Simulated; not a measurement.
# MgSiH (doublet): correlated methods under varied settings at distance Mg2–H3 = 1.393 Å

What do other methods and options give for MgSiH (doublet) at this geometry, and how long do they take?

Program: an electronic-structure code, Gaussian basis. Level of theory: the settings change from run to run. These are calculated values, not measurements.

25 further runs of the same task are left out: 19 that didn't finish, 6 set aside as unsound or not needed. Runs told in other sessions of the task aren't counted.

## (1) The system

The geometry derives from a PBE0/def2-TZVP stationary point (not a proven minimum). One bond is set to the value named and the two fragments are kept rigid.

3 atoms, charge 0, spin multiplicity 2.

Atoms are counted from 1 here; the program's logs count them from 0.

Bond lengths: Si1–Mg2 2.611 Å, Mg2–H3 1.393 Å. Angles: Si1–Mg2–H3 180.0°.

## (2) CCSDT(Q)/B on ROHF/6-31G

Input file in.yaml:

```yaml
crystal:
  periodic: [false, false, false]
  atoms:
    - {symbol: Si, position_ang: [0.000000, 0.000000, 2.204730]}
    - {symbol: Mg, position_ang: [0.000000, 0.000000, -0.405865]}
    - {symbol: H, position_ang: [0.000000, 0.000000, -1.798865]}
basis:
  gaussian: {orbitals: 6-31G, point_charges: [{charge: -0.50, position_ang: [2.850, 0.430, -0.842]}]}
magnetization: {spin_polarized: false, initial_magnetization: 1}
correlation: {method: ccsdt_q_b, electrons: outside_noble_gas, diis_vectors: 12}
```

Run with:

```sh
$ dft run in.yaml --threads 1 --pin off --events-out ev --progress --plain --max-ram 2393MiB
```

What it wrote:

```text
Functional definition: HF
  name "HF"
  cite "Fock, Z. Phys. 61, 126 (1930) doi:10.1007/BF01340294"
  parent pbe
  exchange = exact_x
  correlation = 0
542 factors; integrals over basis functions are off by at most 1.3e-7 eV
mean field evaluation 1: about -13305.0041 eV, gradient 7.2e0 eV
mean field evaluation 2: about -13305.0327 eV, gradient 7.2e0 eV
mean field evaluation 4: about -13305.5538 eV, gradient 4.9e-1 eV
mean field evaluation 8: about -13305.5568 eV, gradient 6.8e-4 eV
mean field evaluation 16: about -13305.5213 eV, gradient 1.3e-1 eV
mean field evaluation 32: about -13305.5542 eV, gradient 2.4e-1 eV
mean field evaluation 64: about -13305.4712 eV, gradient 1.9e-1 eV
mean field evaluation 96: about -13302.8383 eV, gradient 3.1e0 eV
mean field evaluation 128: about -13305.4715 eV, gradient 6.6e-3 eV
mean field evaluation 160: about -13304.2413 eV, gradient 1.6e-1 eV
mean field evaluation 192: about -13302.9700 eV, gradient 9.0e-2 eV
mean field evaluation 224: about -13304.4440 eV, gradient 9.2e-2 eV
mean field evaluation 256: about -13302.8276 eV, gradient 2.4e0 eV
mean field -13305.55680249 eV, -488.9701936610 hartree, gradient 1.7e-6 eV, S^2 0.750000; 12 other end points of the search recorded, 0 dependent functions left out
mean field evaluation 288: about -13305.5711 eV, gradient 4.3e-2 eV
mean field evaluation 320: about -13305.5349 eV, gradient 1.3e-1 eV
mean field evaluation 352: about -13305.7394 eV, gradient 1.8e-1 eV
mean field evaluation 384: about -13305.7562 eV, gradient 7.1e-2 eV
mean field evaluation 416: about -13305.6735 eV, gradient 1.5e0 eV
determinant -13305.55680249 eV, -488.9701936610 hartree, with singles and doubles -13307.22970247 eV, -489.0316716017 hartree
determinant -13305.47153344 eV, -488.9670600813 hartree, with singles and doubles -13307.14035607 eV, -489.0283881821 hartree
determinant -13304.44353145 eV, -488.9292817052 hartree, with singles and doubles -13306.19472435 eV, -488.9936368571 hartree
determinant -13304.23727258 eV, -488.9217018316 hartree, with singles and doubles -13305.96898542 eV, -488.9853411043 hartree
determinant -13303.09909539 eV, -488.8798745912 hartree, with singles and doubles -13304.85349049 eV, -488.9443474219 hartree
determinant -13302.96981749 eV, -488.8751237161 hartree, with singles and doubles -13304.69255361 eV, -488.9384331006 hartree
determinant -13305.55680249 eV, -488.9701936610 hartree, with singles and doubles -13307.22981153 eV, -489.0316756093 hartree
determinant -13305.47153344 eV, -488.9670600813 hartree, with singles and doubles -13307.14054173 eV, -489.0283950046 hartree
unrestricted determinant -13305.76148284 eV, -488.9777155252 hartree, S^2 1.4019
10 core orbitals not correlated: weight in the atoms' cores, before any rotation towards them, 1.000 or more for the frozen orbitals, at most 0.000 for the correlated occupied ones
reference -13305.55680249 eV, -488.9701936610 hartree; 4, 3 occupied and 14, 15 virtual orbitals, 542 factors
second order -1.13725570 eV of doubles, -0.00837570 eV of singles
cycle   1  -1.46838775 eV  change   -3.2e-1 eV  update   6.5e-2
cycle   2  -1.68200132 eV  change   -2.1e-1 eV  update   3.2e-2
cycle   3  -1.70346492 eV  change   -2.1e-2 eV  update   1.2e-2
cycle   4  -1.70812896 eV  change   -4.7e-3 eV  update   7.0e-3
cycle   5  -1.70968899 eV  change   -1.6e-3 eV  update   3.9e-3
cycle   6  -1.71010438 eV  change   -4.2e-4 eV  update   2.3e-3
cycle   7  -1.71055596 eV  change   -4.5e-4 eV  update   1.3e-3
cycle   8  -1.71087556 eV  change   -3.2e-4 eV  update   5.9e-4
cycle   9  -1.71084545 eV  change    3.0e-5 eV  update   3.2e-4
cycle  10  -1.71069726 eV  change    1.5e-4 eV  update   1.8e-4
cycle  11  -1.71070896 eV  change   -1.2e-5 eV  update   1.4e-4
cycle  12  -1.71076037 eV  change   -5.1e-5 eV  update   1.1e-4
cycle  13  -1.71074255 eV  change    1.8e-5 eV  update   1.1e-4
cycle  14  -1.71073803 eV  change    4.5e-6 eV  update   1.1e-4
cycle  15  -1.71074356 eV  change   -5.5e-6 eV  update   1.1e-4
cycle  16  -1.71069893 eV  change    4.5e-5 eV  update   9.5e-5
cycle  17  -1.71071319 eV  change   -1.4e-5 eV  update   7.5e-5
cycle  18  -1.71074557 eV  change   -3.2e-5 eV  update   4.5e-5
cycle  19  -1.71074529 eV  change    2.7e-7 eV  update   2.8e-5
cycle  20  -1.71072991 eV  change    1.5e-5 eV  update   1.8e-5
cycle  21  -1.71072336 eV  change    6.5e-6 eV  update   1.2e-5
cycle  22  -1.71073017 eV  change   -6.8e-6 eV  update   8.4e-6
cycle  23  -1.71073625 eV  change   -6.1e-6 eV  update   6.0e-6
cycle  24  -1.71073649 eV  change   -2.4e-7 eV  update   4.4e-6
cycle  25  -1.71073299 eV  change    3.5e-6 eV  update   3.1e-6
cycle  26  -1.71073231 eV  change    6.8e-7 eV  update   2.0e-6
cycle  27  -1.71073349 eV  change   -1.2e-6 eV  update   1.2e-6
cycle  28  -1.71073309 eV  change    3.9e-7 eV  update   7.3e-7
perturbative correction -0.00182044 eV, -0.0000668998 hartree
Total energy: -13307.26935602 eV, -489.0331288425 hartree
```

Wall time 3.1 s (1 thread of Arm Neoverse V1, shared host).

From the report: correlation -1.7126 eV; T1 0.019; largest double amplitude 0.11.

## (3) BCCD(T) on ROHF/cc-pVDZ

Input file in.yaml:

```yaml
crystal:
  periodic: [false, false, false]
  atoms:
    - {symbol: Si, position_ang: [0.000000, 0.000000, 2.204730]}
    - {symbol: Mg, position_ang: [0.000000, 0.000000, -0.405865]}
    - {symbol: H, position_ang: [0.000000, 0.000000, -1.798865]}
basis:
  gaussian: {orbitals: cc-pVDZ}
magnetization: {spin_polarized: false, initial_magnetization: 1}
correlation: {method: bccd_t, electrons: outside_noble_gas}
accuracy: high
output: {forces: true}
```

Same command.

What it wrote:

```text
Functional definition: HF
  name "HF"
  cite "Fock, Z. Phys. 61, 126 (1930) doi:10.1007/BF01340294"
  parent pbe
  exchange = exact_x
  correlation = 0
803 factors; integrals over basis functions are off by at most 3.7e-9 eV
mean field evaluation 1: about -13305.6015 eV, gradient 8.0e0 eV
mean field evaluation 2: about -13305.6490 eV, gradient 8.1e0 eV
mean field evaluation 4: about -13306.2891 eV, gradient 7.2e-1 eV
mean field evaluation 8: about -13306.2958 eV, gradient 1.7e-1 eV
mean field evaluation 16: about -13306.2964 eV, gradient 7.8e-8 eV
mean field evaluation 32: about -13306.2964 eV, gradient 6.4e-5 eV
mean field evaluation 64: about -13305.6338 eV, gradient 3.0e0 eV
mean field evaluation 96: about -13306.2964 eV, gradient 6.8e-4 eV
mean field evaluation 128: about -13303.8256 eV, gradient 5.0e-1 eV
mean field evaluation 160: about -13306.2266 eV, gradient 2.7e0 eV
mean field evaluation 192: about -13305.1070 eV, gradient 1.4e-1 eV
mean field evaluation 224: about -13305.0506 eV, gradient 2.5e-1 eV
mean field evaluation 256: about -13306.2964 eV, gradient 6.4e-4 eV
mean field evaluation 288: about -13303.8282 eV, gradient 1.7e-1 eV
mean field evaluation 320: about -13300.0414 eV, gradient 1.7e-1 eV
mean field -13306.29640281 eV, -488.9973734716 hartree, gradient 7.8e-8 eV, S^2 0.750000; 9 other end points of the search recorded, 0 dependent functions left out
mean field evaluation 352: about -13306.3851 eV, gradient 5.4e-4 eV
mean field evaluation 384: about -13306.3851 eV, gradient 5.0e-4 eV
mean field evaluation 416: about -13306.3847 eV, gradient 1.1e-1 eV
mean field evaluation 448: about -13306.5654 eV, gradient 7.7e-1 eV
mean field evaluation 480: about -13306.4133 eV, gradient 5.2e-1 eV
mean field evaluation 512: about -13306.7381 eV, gradient 6.3e-1 eV
determinant -13306.29640281 eV, -488.9973734716 hartree, with singles and doubles -13309.75171971 eV, -489.1243540255 hartree
determinant -13305.10798475 eV, -488.9536999135 hartree, with singles and doubles -13308.60720468 eV, -489.0822938739 hartree
determinant -13303.82844213 eV, -488.9066775895 hartree, with singles and doubles -13307.30509326 eV, -489.0344421619 hartree
unrestricted determinant -13306.74805613 eV, -489.0139714252 hartree, S^2 1.5623
10 core orbitals not correlated: weight in the atoms' cores, before any rotation towards them, 1.000 or more for the frozen orbitals, at most 0.000 for the correlated occupied ones
reference -13306.29640281 eV, -488.9973734716 hartree; 4, 3 occupied and 27, 28 virtual orbitals, 803 factors
second order -2.53946628 eV of doubles, -0.05331673 eV of singles
cycle   1  -3.45628617 eV  change   -9.7e-4 eV  update   3.2e-3
cycle   2  -3.45518624 eV  change    1.1e-3 eV  update   1.4e-3
cycle   3  -3.45490967 eV  change    2.8e-4 eV  update   9.2e-4
cycle   4  -3.45509767 eV  change   -1.9e-4 eV  update   5.0e-4
cycle   5  -3.45544378 eV  change   -3.5e-4 eV  update   2.5e-4
cycle   6  -3.45560260 eV  change   -1.6e-4 eV  update   9.9e-5
cycle   7  -3.45564631 eV  change   -4.4e-5 eV  update   3.6e-5
cycle   8  -3.45566181 eV  change   -1.6e-5 eV  update   1.4e-5
cycle   9  -3.45566016 eV  change    1.7e-6 eV  update   5.5e-6
cycle  10  -3.45565757 eV  change    2.6e-6 eV  update   2.5e-6
cycle  11  -3.45565714 eV  change    4.3e-7 eV  update   9.9e-7
cycle  12  -3.45565750 eV  change   -3.6e-7 eV  update   4.1e-7
cycle  13  -3.45565765 eV  change   -1.5e-7 eV  update   1.7e-7
cycle  14  -3.45565769 eV  change   -4.0e-8 eV  update   8.8e-8
cycle  15  -3.45565771 eV  change   -2.6e-8 eV  update   4.9e-8
cycle  16  -3.45565768 eV  change    3.4e-8 eV  update   4.3e-8
cycle  17  -3.45565768 eV  change   -1.3e-9 eV  update   3.1e-8
cycle  18  -3.45565769 eV  change   -1.6e-8 eV  update   8.0e-8
cycle  19  -3.45565772 eV  change   -2.6e-8 eV  update   3.6e-8
cycle  20  -3.45565773 eV  change   -1.3e-8 eV  update   2.0e-8
cycle  21  -3.45565775 eV  change   -1.4e-8 eV  update   1.2e-8
cycle  22  -3.45565775 eV  change   -3.7e-9 eV  update   4.9e-9
cycle  23  -3.45565775 eV  change  -7.9e-10 eV  update   2.4e-9
cycle  24  -3.45565775 eV  change   4.5e-10 eV  update   1.3e-9
cycle  25  -3.45565775 eV  change   4.8e-10 eV  update  7.2e-10
perturbative correction -0.08348889 eV, -0.0030681601 hartree
the calculation of the forces begins
Total energy: -13309.83554945 eV, -489.1274347118 hartree
Atom 0 at     0.000000     0.000000     2.204730 Å, force     0.000000     0.000000     0.445648 eV/Å
Atom 1 at     0.000000     0.000000    -0.405865 Å, force     0.000000    -0.000000     4.998425 eV/Å
Atom 2 at     0.000000     0.000000    -1.798865 Å, force    -0.000000    -0.000000    -5.444073 eV/Å
Dipole moment:    -0.000000     0.000000    -0.114164 e Å
```

It took 8 s on 1 thread of Arm Neoverse V1, shared host.

From the report: correlation -3.5391 eV; largest double amplitude 0.10.

## (4) MRCISD+Q(relaxed)(1,2)/cc-pVDZ

Changes to in.yaml since step 3:

```diff
@@ -9,4 +9,3 @@
 magnetization: {spin_polarized: false, initial_magnetization: 1}
-correlation: {method: bccd_t, electrons: outside_noble_gas}
-accuracy: high
-output: {forces: true}
+hamiltonian: {pseudopotentials: {relativity: scalar}}
+correlation: {method: fic_mrcisd_q_relaxed, electrons: outside_noble_gas, active_space: {window: {electrons: 1, orbitals: 2}}}
```

Same command.

What it wrote:

```text
Functional definition: HF
  name "HF"
  cite "Fock, Z. Phys. 61, 126 (1930) doi:10.1007/BF01340294"
  parent pbe
  exchange = exact_x
  correlation = 0
391 factors; integrals over basis functions are off by at most 1.4e-3 eV
mean field evaluation 1: about -13327.9914 eV, gradient 8.0e0 eV
mean field evaluation 2: about -13328.0381 eV, gradient 8.1e0 eV
mean field evaluation 4: about -13328.6786 eV, gradient 7.2e-1 eV
mean field evaluation 8: about -13328.6859 eV, gradient 1.7e-1 eV
mean field evaluation 16: about -13325.9026 eV, gradient 1.1e1 eV
mean field evaluation 32: about -13327.4916 eV, gradient 4.6e-6 eV
mean field -13328.68652232 eV, -489.8201951871 hartree, gradient 2.1e-6 eV, S^2 0.750000; 7 other end points of the search recorded, 0 dependent functions left out
reference -13328.68652232 eV, -489.8201951871 hartree; 14, 13 occupied and 27, 28 virtual orbitals, 391 factors
state -13328.68652232 eV, -489.8201951871 hartree
contracted CI cycle   1: correlation 0.00000000 eV, 0.0000000000 hartree, residual 1.12e1 eV
contracted CI cycle   2: correlation -3.13668632 eV, -0.1152710963 hartree, residual 1.67e0 eV
contracted CI cycle   3: correlation -3.23115446 eV, -0.1187427362 hartree, residual 5.32e-1 eV
contracted CI cycle   4: correlation -3.24175267 eV, -0.1191322132 hartree, residual 2.30e-1 eV
contracted CI cycle   5: correlation -3.24392754 eV, -0.1192121383 hartree, residual 1.21e-1 eV
contracted CI cycle   6: correlation -3.24472648 eV, -0.1192414989 hartree, residual 8.43e-2 eV
contracted CI cycle   7: correlation -3.24497076 eV, -0.1192504759 hartree, residual 3.22e-2 eV
contracted CI cycle   8: correlation -3.24500110 eV, -0.1192515908 hartree, residual 1.01e-2 eV
contracted CI cycle   9: correlation -3.24500403 eV, -0.1192516985 hartree, residual 3.53e-3 eV
contracted CI cycle  10: correlation -3.24500438 eV, -0.1192517116 hartree, residual 1.33e-3 eV
contracted CI cycle  11: correlation -3.24500444 eV, -0.1192517136 hartree, residual 5.39e-4 eV
state -13328.68652232 eV, -489.8201951871 hartree; corrected -13332.28333723 eV, -489.9523756969 hartree
WARN: 1 active orbitals are nearly empty or full. The corrections depend on them more than the energy does, and are more stable in an active space without them
Total energy: -13332.28333723 eV, -489.9523756969 hartree
Relativity: scalar
```

Wall time 1.3 s (1 thread of Arm Neoverse V1, shared host).

From the report: 1 determinant; active occupations 1.00, 0.00. The report marks this result as in doubt.

## (5) CCSD(T) on ROHF/6-31G

Input file in.yaml:

```yaml
crystal:
  periodic: [false, false, false]
  atoms:
    - {symbol: Si, position_ang: [0.000000, 0.000000, 2.204730]}
    - {symbol: Mg, position_ang: [0.000000, 0.000000, -0.405865]}
    - {symbol: H, position_ang: [0.000000, 0.000000, -1.798865]}
basis:
  gaussian: {orbitals: 6-31G}
magnetization: {spin_polarized: false, initial_magnetization: 1}
correlation: {method: ccsd_t, electrons: valence}
```

Launched as before.

What it wrote:

```text
Functional definition: HF
  name "HF"
  cite "Fock, Z. Phys. 61, 126 (1930) doi:10.1007/BF01340294"
  parent pbe
  exchange = exact_x
  correlation = 0
304 factors; integrals over basis functions are off by at most 1.1e-4 eV
mean field evaluation 1: about -13304.4813 eV, gradient 7.2e0 eV
mean field evaluation 2: about -13304.5114 eV, gradient 7.2e0 eV
mean field evaluation 4: about -13305.0528 eV, gradient 5.8e-1 eV
mean field evaluation 8: about -13305.0573 eV, gradient 6.7e-4 eV
mean field evaluation 16: about -13304.2003 eV, gradient 5.8e0 eV
mean field evaluation 32: about -13303.9724 eV, gradient 6.8e-1 eV
mean field evaluation 64: about -13303.8293 eV, gradient 1.3e0 eV
mean field evaluation 96: about -13302.5304 eV, gradient 4.2e-1 eV
mean field evaluation 128: about -13303.8708 eV, gradient 4.4e-2 eV
mean field evaluation 160: about -13305.0573 eV, gradient 1.4e-2 eV
mean field evaluation 192: about -13302.5330 eV, gradient 4.7e-3 eV
mean field evaluation 224: about -13300.8140 eV, gradient 6.6e-2 eV
mean field -13305.05730852 eV, -488.9518375963 hartree, gradient 1.6e-6 eV, S^2 0.750000; 8 other end points of the search recorded, 0 dependent functions left out
mean field evaluation 256: about -13305.0706 eV, gradient 1.3e-1 eV
mean field evaluation 288: about -13305.2739 eV, gradient 1.2e-5 eV
mean field evaluation 320: about -13305.2605 eV, gradient 7.3e-1 eV
mean field evaluation 352: about -13304.9825 eV, gradient 3.8e-1 eV
determinant -13305.05730852 eV, -488.9518375963 hartree, with singles and doubles -13306.84449049 eV, -489.0175153225 hartree
determinant -13303.87087976 eV, -488.9082371435 hartree, with singles and doubles -13305.74699017 eV, -488.9771829294 hartree
determinant -13302.53296197 eV, -488.8590695715 hartree, with singles and doubles -13304.42607001 eV, -488.9286400089 hartree
unrestricted determinant -13305.27386630 eV, -488.9597959479 hartree, S^2 1.4173
6 core orbitals not correlated: weight in the atoms' cores, before any rotation towards them, 1.000 or more for the frozen orbitals, at most 0.000 for the correlated occupied ones
reference -13305.05730852 eV, -488.9518375963 hartree; 8, 7 occupied and 14, 15 virtual orbitals, 304 factors
second order -1.23787167 eV of doubles, -0.00817008 eV of singles
cycle   1  -1.78690942 eV  change    2.7e-4 eV  update   1.5e-3
cycle   2  -1.78680525 eV  change    1.0e-4 eV  update   1.1e-3
cycle   3  -1.78684847 eV  change   -4.3e-5 eV  update   6.1e-4
cycle   4  -1.78706167 eV  change   -2.1e-4 eV  update   2.7e-4
cycle   5  -1.78720235 eV  change   -1.4e-4 eV  update   9.4e-5
cycle   6  -1.78729784 eV  change   -9.5e-5 eV  update   3.6e-5
cycle   7  -1.78731488 eV  change   -1.7e-5 eV  update   9.6e-6
perturbative correction -0.03142664 eV, -0.0011549079 hartree
Total energy: -13306.87605004 eV, -489.0186751145 hartree
```

Run time: 1.4 s. Hardware: 1 thread of Arm Neoverse V1, shared host.

From the report: correlation -1.8187 eV; T1 0.014; largest double amplitude 0.09.

## (6) BCCD on ROHF/STO-3G

Changes to in.yaml since step 5:

```diff
@@ -7,4 +7,4 @@
 basis:
-  gaussian: {orbitals: 6-31G}
+  gaussian: {orbitals: STO-3G}
 magnetization: {spin_polarized: false, initial_magnetization: 1}
-correlation: {method: ccsd_t, electrons: valence}
+correlation: {method: bccd, electrons: outside_noble_gas}
```

Same command.

What it wrote:

```text
Functional definition: HF
  name "HF"
  cite "Fock, Z. Phys. 61, 126 (1930) doi:10.1007/BF01340294"
  parent pbe
  exchange = exact_x
  correlation = 0
187 factors; integrals over basis functions are off by at most 1.5e-4 eV
mean field evaluation 1: about -13145.0695 eV, gradient 1.1e1 eV
mean field evaluation 2: about -13145.2184 eV, gradient 1.2e1 eV
mean field evaluation 4: about -13146.0629 eV, gradient 2.1e-1 eV
mean field evaluation 8: about -13146.0561 eV, gradient 1.3e-3 eV
mean field evaluation 16: about -13146.0532 eV, gradient 7.8e-1 eV
mean field evaluation 32: about -13146.0548 eV, gradient 3.9e-1 eV
mean field evaluation 64: about -13143.4749 eV, gradient 2.2e-2 eV
mean field evaluation 96: about -13143.4744 eV, gradient 1.0e-1 eV
mean field -13146.05612531 eV, -483.1086518882 hartree, gradient 4.4e-7 eV, S^2 0.750000; 3 other end points of the search recorded, 0 dependent functions left out
mean field evaluation 128: about -13146.1017 eV, gradient 1.1e-1 eV
mean field evaluation 160: about -13146.0614 eV, gradient 4.9e-1 eV
determinant -13146.05612531 eV, -483.1086518882 hartree, with singles and doubles -13147.41165494 eV, -483.1584666835 hartree
determinant -13143.47493986 eV, -483.0137950727 hartree, with singles and doubles -13144.78937658 eV, -483.0620997312 hartree
10 core orbitals not correlated: weight in the atoms' cores, before any rotation towards them, 1.000 or more for the frozen orbitals, at most 0.000 for the correlated occupied ones
reference -13146.05612531 eV, -483.1086518882 hartree; 4, 3 occupied and 5, 6 virtual orbitals, 187 factors
second order -0.85391947 eV of doubles, -0.00761956 eV of singles
cycle   1  -1.35712438 eV  change   -1.6e-3 eV  update   5.4e-3
cycle   2  -1.35491026 eV  change    2.2e-3 eV  update   1.7e-3
cycle   3  -1.35410219 eV  change    8.1e-4 eV  update   1.0e-3
cycle   4  -1.35406779 eV  change    3.4e-5 eV  update   3.8e-4
cycle   5  -1.35428176 eV  change   -2.1e-4 eV  update   1.1e-4
cycle   6  -1.35434924 eV  change   -6.7e-5 eV  update   4.0e-5
cycle   7  -1.35436641 eV  change   -1.7e-5 eV  update   1.8e-5
cycle   8  -1.35437412 eV  change   -7.7e-6 eV  update   9.8e-6
cycle   9  -1.35437815 eV  change   -4.0e-6 eV  update   5.3e-6
Total energy: -13147.41050346 eV, -483.1584243672 hartree
```

Wall time 0.42 s (1 thread of Arm Neoverse V1, shared host).

From the report: correlation -1.3544 eV; largest double amplitude 0.14.

## (7) CASCI(1,2)/6-31G

Changes to in.yaml since step 6:

```diff
@@ -7,4 +7,4 @@
 basis:
-  gaussian: {orbitals: STO-3G}
+  gaussian: {orbitals: 6-31G}
 magnetization: {spin_polarized: false, initial_magnetization: 1}
-correlation: {method: bccd, electrons: outside_noble_gas}
+correlation: {active_space: {window: {electrons: 1, orbitals: 2}, fixed_orbitals: true, states: [{multiplicity: 2, weights: [1, 1]}]}}
```

The command is unchanged.

What it wrote:

```text
Functional definition: HF
  name "HF"
  cite "Fock, Z. Phys. 61, 126 (1930) doi:10.1007/BF01340294"
  parent pbe
  exchange = exact_x
  correlation = 0
542 factors; integrals over basis functions are off by at most 1.3e-7 eV
mean field evaluation 1: about -13304.4811 eV, gradient 7.2e0 eV
mean field evaluation 2: about -13304.5115 eV, gradient 7.2e0 eV
mean field evaluation 4: about -13305.0531 eV, gradient 5.8e-1 eV
mean field evaluation 8: about -13305.0575 eV, gradient 6.7e-4 eV
mean field evaluation 16: about -13305.0575 eV, gradient 1.5e-4 eV
mean field evaluation 32: about -13305.0557 eV, gradient 1.8e-1 eV
mean field -13305.05747168 eV, -488.9518435924 hartree, gradient 1.9e-6 eV, S^2 0.750000; 7 other end points of the search recorded, 0 dependent functions left out
reference -13305.05747168 eV, -488.9518435924 hartree; 14, 13 occupied and 14, 15 virtual orbitals, 542 factors
state -13305.05747168 eV, -488.9518435924 hartree
state -13304.20056042 eV, -488.9203526845 hartree
Total energy: -13304.62901605 eV, -488.9360981385 hartree
```

It took 0.42 s on 1 thread of Arm Neoverse V1, shared host.

From the report: 1 determinant; active occupations (of the averaged states) 0.50, 0.50.

(Continued in part 2 of 2.)
